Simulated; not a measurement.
**Al₂HCl (triplet): one geometry, many settings**

Aim: run Al₂HCl (triplet) at one geometry under a spread of methods and options, and see what each costs and gives.

Method: the settings change from run to run; program: unnamed code, Gaussian basis.

15 further runs of the same task are left out: 6 that didn't finish, 9 set aside as unsound or not needed.

### 1 What is computed

The geometry is a PBE0/def2-TZVP stationary point (not a proven minimum) of the parent state, kept for this charge and spin.

4 atoms, charge 0, spin multiplicity 3.

Atoms are counted from 1 here; the program's logs count them from 0.

Bond lengths: Al1–Al2 2.660 Å, Al1–H4 1.822 Å, Al2–Cl3 2.128 Å, Al2–H4 1.926 Å. Angles: Al2–Al1–H4 46.4°, Al1–Al2–Cl3 147.9°, Al1–Al2–H4 43.2°, Cl3–Al2–H4 104.7°, Al1–H4–Al2 90.4°.

### 2 CASCI(2,3)/STO-3G

in.yaml

```yaml
crystal:
  periodic: [false, false, false]
  atoms:
    - {symbol: Al, position_ang: [0.000000, 0.166286, 2.592835]}
    - {symbol: Al, position_ang: [0.000000, -0.468616, 0.009808]}
    - {symbol: Cl, position_ang: [0.000000, 0.197465, -2.010827]}
    - {symbol: H, position_ang: [0.000000, 1.147488, 1.058134]}
basis:
  gaussian: {orbitals: STO-3G}
magnetization: {spin_polarized: false, initial_magnetization: 2}
correlation: {active_space: {window: {electrons: 2, orbitals: 3}, fixed_orbitals: true}}
scf: {lower_state_search: full}
output: {forces: true}
```

Started as:

```bash
> dft run in.yaml --threads 1 --pin off --events-out ev --progress --plain --max-ram 2393MiB
```

Output:

```text
Functional definition: HF
  name "HF"
  cite "Fock, Z. Phys. 61, 126 (1930) doi:10.1007/BF01340294"
  parent pbe
  exchange = exact_x
  correlation = 0
296 factors; integrals over basis functions are off by at most 9.8e-5 eV
mean field evaluation 1: about -25387.2734 eV, gradient 1.1e1 eV
mean field evaluation 2: about -25387.2978 eV, gradient 1.1e1 eV
mean field evaluation 4: about -25388.7356 eV, gradient 2.5e0 eV
mean field evaluation 8: about -25389.3177 eV, gradient 1.0e0 eV
mean field evaluation 16: about -25389.3718 eV, gradient 1.4e-6 eV
mean field evaluation 32: about -25388.3213 eV, gradient 2.8e-4 eV
mean field evaluation 64: about -25388.9839 eV, gradient 3.0e-1 eV
mean field evaluation 96: about -25348.7158 eV, gradient 6.7e1 eV
mean field evaluation 128: about -25389.1667 eV, gradient 2.5e0 eV
mean field evaluation 160: about -25389.3293 eV, gradient 1.5e0 eV
mean field evaluation 192: about -25389.3176 eV, gradient 1.4e0 eV
mean field -25389.37177826 eV, -933.0422033168 hartree, gradient 1.4e-6 eV, S^2 2.000000; 16 other end points of the search recorded, 0 dependent functions left out
reference -25389.37177826 eV, -933.0422033168 hartree; 23, 21 occupied and 5, 7 virtual orbitals, 296 factors
state -25389.37177826 eV, -933.0422033168 hartree
the calculation of the forces begins
Total energy: -25389.37177826 eV, -933.0422033168 hartree
Atom 0 at     0.000000     0.166286     2.592835 Å, force     0.000000     0.530237    -1.435365 eV/Å
Atom 1 at     0.000000    -0.468616     0.009808 Å, force     0.000000     1.709521     1.502044 eV/Å
Atom 2 at     0.000000     0.197465    -2.010827 Å, force    -0.000000    -0.043344    -0.182868 eV/Å
Atom 3 at     0.000000     1.147488     1.058134 Å, force    -0.000000    -2.196414     0.116189 eV/Å
Dipole moment:     0.000000    -0.347153     1.678652 e Å
```

Run time: 1.8 s. Hardware: 1 thread of Intel Xeon Platinum 8259CL at 2.50GHz, shared host.

From the report: 4 determinants; active occupations 1.00, 1.00, 0.00. With so small a space the active step adds no correlation: the energy is the mean field's.

### 3 MP2 on UHF/cc-pVDZ

in.yaml

```yaml
crystal:
  periodic: [false, false, false]
  atoms:
    - {symbol: Al, position_ang: [0.000000, 0.166286, 2.592835]}
    - {symbol: Al, position_ang: [0.000000, -0.468616, 0.009808]}
    - {symbol: Cl, position_ang: [0.000000, 0.197465, -2.010827]}
    - {symbol: H, position_ang: [0.000000, 1.147488, 1.058134]}
basis:
  gaussian: {orbitals: cc-pVDZ}
magnetization: {spin_polarized: true, initial_magnetization: 2}
correlation: {method: mp2, electrons: outside_noble_gas}
scf: {lower_state_search: off}
```

Same command.

Output (excerpt; [...] marks lines left out):

```text
Functional definition: HF
  name "HF"
  cite "Fock, Z. Phys. 61, 126 (1930) doi:10.1007/BF01340294"
  parent pbe
[...]
600 factors; integrals over basis functions are off by at most 1.2e-3 eV
[...]
mean field -25684.89933036 eV, -943.9026405406 hartree, gradient 5.0e-6 eV, S^2 2.061248; 0 other end points of the search recorded, 0 dependent functions left out
15 core orbitals not correlated: weight in the atoms' cores, before any rotation towards them, 1.000 or more for the frozen orbitals, at most 0.000 for the correlated occupied ones
reference -25684.89933036 eV, -943.9026405406 hartree; 8, 6 occupied and 36, 38 virtual orbitals, 600 factors
second order -6.17955051 eV of doubles, -0.00000000 eV of singles
Total energy: -25691.07888087 eV, -944.1297348332 hartree
Checks for a lower state left out: stability, starts, cluster_reference, orbital_swaps, neighbouring_geometries, increment
```

Run time: 1.4 s. Hardware: 1 thread of Intel Xeon Platinum 8259CL at 2.50GHz, shared host.

From the report: ⟨S²⟩ of the determinant 2.061 (pure triplet: 2.00).

### 4 CCSD(T) on ROHF/cc-pVDZ

in.yaml, as its differences from that of step 3:

```diff
@@ -9,4 +9,4 @@
   gaussian: {orbitals: cc-pVDZ}
-magnetization: {spin_polarized: true, initial_magnetization: 2}
-correlation: {method: mp2, electrons: outside_noble_gas}
+magnetization: {spin_polarized: false, initial_magnetization: 2}
+correlation: {method: ccsd_t, electrons: outside_noble_gas}
 scf: {lower_state_search: off}
```

The command is unchanged.

Output (excerpt; [...] marks lines left out):

```text
Functional definition: HF
  name "HF"
  cite "Fock, Z. Phys. 61, 126 (1930) doi:10.1007/BF01340294"
  parent pbe
[...]
600 factors; integrals over basis functions are off by at most 1.2e-3 eV
[...]
mean field -25684.83547834 eV, -943.9002940221 hartree, gradient 9.3e-6 eV, S^2 2.000000; 0 other end points of the search recorded, 0 dependent functions left out
15 core orbitals not correlated: weight in the atoms' cores, before any rotation towards them, 1.000 or more for the frozen orbitals, at most 0.000 for the correlated occupied ones
reference -25684.83547834 eV, -943.9002940221 hartree; 8, 6 occupied and 36, 38 virtual orbitals, 600 factors
second order -6.23502566 eV of doubles, -0.02650178 eV of singles
cycle   1  -6.96676955 eV  change   -7.0e-1 eV  update   8.8e-2
[...]
cycle  16  -7.31152958 eV  change    2.8e-6 eV  update   8.3e-6
perturbative correction -0.21987777 eV, -0.0080803591 hartree
Total energy: -25692.36688569 eV, -944.1770681375 hartree
Checks for a lower state left out: stability, starts, cluster_reference, orbital_swaps, neighbouring_geometries, increment
```

Wall time 2.6 s (1 thread of Intel Xeon Platinum 8259CL at 2.50GHz, shared host).

From the report: correlation -7.5314 eV; T1 0.031; largest double amplitude 0.07.

### 5 BCCD(T) on ROHF/cc-pVDZ

in.yaml, as its differences from that of step 4:

```diff
@@ -10,3 +10,3 @@
 magnetization: {spin_polarized: false, initial_magnetization: 2}
-correlation: {method: ccsd_t, electrons: outside_noble_gas}
-scf: {lower_state_search: off}
+correlation: {method: bccd_t, electrons: outside_noble_gas}
+scf: {lower_state_search: light}
```

Launched as before.

Output (excerpt; [...] marks lines left out):

```text
Functional definition: HF
  name "HF"
  cite "Fock, Z. Phys. 61, 126 (1930) doi:10.1007/BF01340294"
  parent pbe
[...]
600 factors; integrals over basis functions are off by at most 1.2e-3 eV
[...]
mean field -25684.83547834 eV, -943.9002940221 hartree, gradient 9.3e-6 eV, S^2 2.000000; 12 other end points of the search recorded, 0 dependent functions left out
[...]
determinant -25684.83547834 eV, -943.9002940221 hartree, with singles and doubles -25692.14200427 eV, -944.1688038976 hartree
determinant -25684.58661629 eV, -943.8911485104 hartree, with singles and doubles -25691.81784297 eV, -944.1568911894 hartree
determinant -25684.35594463 eV, -943.8826714834 hartree, with singles and doubles -25692.01604988 eV, -944.1641751592 hartree
determinant -25683.72745933 eV, -943.8595750745 hartree, with singles and doubles -25690.99516094 eV, -944.1266581826 hartree
[...]
determinant -25684.83547834 eV, -943.9002940221 hartree, with singles and doubles -25692.14701224 eV, -944.1689879372 hartree
determinant -25684.58661629 eV, -943.8911485104 hartree, with singles and doubles -25691.96258308 eV, -944.1622102906 hartree
determinant -25684.35594463 eV, -943.8826714834 hartree, with singles and doubles -25692.10046016 eV, -944.1672771798 hartree
15 core orbitals not correlated: weight in the atoms' cores, before any rotation towards them, 1.000 or more for the frozen orbitals, at most 0.000 for the correlated occupied ones
reference -25684.83547834 eV, -943.9002940221 hartree; 8, 6 occupied and 36, 38 virtual orbitals, 600 factors
second order -6.23502566 eV of doubles, -0.02650178 eV of singles
cycle   1  -7.30781693 eV  change    3.7e-3 eV  update   1.3e-2
[...]
cycle  14  -7.29954980 eV  change    2.9e-6 eV  update   1.1e-5
perturbative correction -0.23527949 eV, -0.0086463619 hartree
Total energy: -25692.37030763 eV, -944.1771938912 hartree
```

Run time: 24 s. Hardware: 1 thread of Intel Xeon Platinum 8259CL at 2.50GHz, shared host.

From the report: correlation -7.5348 eV; largest double amplitude 0.06.

### 6 CCSD/STO-3G

in.yaml

```yaml
crystal:
  periodic: [false, false, false]
  atoms:
    - {symbol: Al, position_ang: [0.000000, 0.166286, 2.592835]}
    - {symbol: Al, position_ang: [0.000000, -0.468616, 0.009808]}
    - {symbol: Cl, position_ang: [0.000000, 0.197465, -2.010827]}
    - {symbol: H, position_ang: [0.000000, 1.147488, 1.058134]}
basis:
  gaussian: {orbitals: STO-3G}
magnetization: {spin_polarized: true, initial_magnetization: 2}
hamiltonian: {xc: {name: B3LYP}}
correlation: {method: ccsd, electrons: outside_noble_gas}
```

The command is unchanged.

Output (excerpt; [...] marks lines left out):

```text
Functional definition: B3LYP
  name "B3LYP"
  cite "Stephens, Devlin, Chabalowski & Frisch, J. Phys. Chem. 98, 11623 (1994) doi:10.1021/j100096a001"
  cite "Becke, Phys. Rev. A 38, 3098 (1988) doi:10.1103/PhysRevA.38.3098"
  cite "Lee, Yang & Parr, Phys. Rev. B 37, 785 (1988) doi:10.1103/PhysRevB.37.785"
  cite "Vosko, Wilk & Nusair, Can. J. Phys. 58, 1200 (1980) doi:10.1139/p80-159"
[...]
296 factors; integrals over basis functions are off by at most 9.8e-5 eV
[...]
mean field -25432.91003298 eV, -934.6422046663 hartree, gradient 2.6e-6 eV, S^2 2.002757; 3 other end points of the search recorded, 0 dependent functions left out
15 core orbitals not correlated: weight in the atoms' cores, before any rotation towards them, 0.999 or more for the frozen orbitals, at most 0.000 for the correlated occupied ones
reference -25388.66246524 eV, -933.0161365441 hartree; 8, 6 occupied and 5, 7 virtual orbitals, 296 factors
second order -1.59405320 eV of doubles, -0.25144538 eV of singles
cycle   1  -2.06636026 eV  change   -4.4e-1 eV  update   8.0e-2
[...]
cycle  17  -2.43523340 eV  change    3.2e-6 eV  update   4.5e-6
WARN: these amplitudes may be one of several solutions (largest doubles amplitude 0.09, level shift 2.23 eV)
Total energy: -25391.09769864 eV, -933.1056297210 hartree
```

It took 2.8 s on 1 thread of Intel Xeon Platinum 8259CL at 2.50GHz, shared host.

From the report: ⟨S²⟩ of the determinant 2.003 (pure triplet: 2.00); correlation -2.4352 eV; T1 0.041; largest double amplitude 0.09. The orbitals are Kohn-Sham ones, so correlation energy and T1 don't compare with those on Hartree-Fock orbitals. The report flags that the cluster equations may have other roots.

### 7 CCSD(T) on UHF/cc-pVDZ

in.yaml, as its differences from that of step 6:

```diff
@@ -8,5 +8,6 @@
 basis:
-  gaussian: {orbitals: STO-3G}
+  gaussian: {orbitals: cc-pVDZ}
 magnetization: {spin_polarized: true, initial_magnetization: 2}
-hamiltonian: {xc: {name: B3LYP}}
-correlation: {method: ccsd, electrons: outside_noble_gas}
+correlation: {method: ccsd_t, electrons: valence}
+accuracy: high
+scf: {lower_state_search: full}
```

The command is unchanged.

Output (excerpt; [...] marks lines left out):

```text
Functional definition: HF
  name "HF"
  cite "Fock, Z. Phys. 61, 126 (1930) doi:10.1007/BF01340294"
  parent pbe
[...]
1262 factors; integrals over basis functions are off by at most 3.9e-9 eV
[...]
mean field -25684.89942717 eV, -943.9026440983 hartree, gradient 9.3e-8 eV, S^2 2.061248; 22 other end points of the search recorded, 0 dependent functions left out
determinant -25684.89942717 eV, -943.9026440983 hartree, with singles and doubles -25692.14706078 eV, -944.1689897208 hartree
determinant -25684.66331036 eV, -943.8939669655 hartree, with singles and doubles -25691.76559055 eV, -944.1549709485 hartree
determinant -25683.87057371 eV, -943.8648344310 hartree, with singles and doubles -25691.00203996 eV, -944.1269109818 hartree
determinant -25682.32383751 eV, -943.8079929241 hartree, with singles and doubles -25689.79959676 eV, -944.0827220094 hartree
[...]
determinant -25681.42005633 eV, -943.7747795785 hartree, with singles and doubles -25688.86760568 eV, -944.0484719690 hartree
determinant -25684.89942717 eV, -943.9026440983 hartree, with singles and doubles -25692.14871284 eV, -944.1690504331 hartree
determinant -25684.66331036 eV, -943.8939669655 hartree, with singles and doubles -25691.86890073 eV, -944.1587675274 hartree
15 core orbitals not correlated: weight in the atoms' cores, before any rotation towards them, 1.000 or more for the frozen orbitals, at most 0.000 for the correlated occupied ones
reference -25684.89942717 eV, -943.9026440983 hartree; 8, 6 occupied and 36, 38 virtual orbitals, 1262 factors
second order -6.17957962 eV of doubles, -0.00000000 eV of singles
cycle   1  -7.24928519 eV  change    4.8e-7 eV  update   2.1e-6
[...]
cycle  18  -7.24928525 eV  change  -4.1e-10 eV  update  9.9e-10
perturbative correction -0.21943702 eV, -0.0080641616 hartree
Total energy: -25692.36814943 eV, -944.1771145790 hartree
```

Run time: 55 s. Hardware: 1 thread of Intel Xeon Platinum 8259CL at 2.50GHz, shared host; peak memory 0.25 GiB.

From the report: ⟨S²⟩ of the determinant 2.061 (pure triplet: 2.00); correlation -7.4687 eV; T1 0.030; largest double amplitude 0.06.

### 8 All runs side by side

Where basis and cores are those of an earlier UCCSDT(Q)/cc-pVDZ run (-25692.4393 eV), and the state is the same kind, the miss against it is given. † marks a result that the program doubts.

```csv
level,correlated,functions,energy (eV),from UCCSDT(Q) (meV),time
"CASCI(2,3)/STO-3G",,28,-25389.3718,,1.8 s
MP2 on UHF/cc-pVDZ,outside noble gas,59,-25691.0789,1360.4,1.4 s
CCSD(T) on ROHF/cc-pVDZ,outside noble gas,59,-25692.3669,72.4,2.6 s
BCCD(T) on ROHF/cc-pVDZ,outside noble gas,59,-25692.3703,69.0,24 s
CCSD/STO-3G (on B3LYP orbitals) †,outside noble gas,28,-25391.0977,,2.8 s
CCSD(T) on UHF/cc-pVDZ,valence,59,-25692.3681,71.1,55 s
```

### 9 What came out

| quantity | value |
| --- | --- |
| runs | 6 |
| quickest | MP2 on UHF/cc-pVDZ, 1.4 s |
| slowest | CCSD(T) on UHF/cc-pVDZ, 55 s |

What this shows: Total energies in different bases, with other cores or another treatment of relativity can't be set against each other. CCSD(T) on UHF/cc-pVDZ took 38 times as long as MP2 on UHF/cc-pVDZ; the jobs differ in more than the method. Among the correlated runs with a miss given, it spans +69 to +1360 meV.
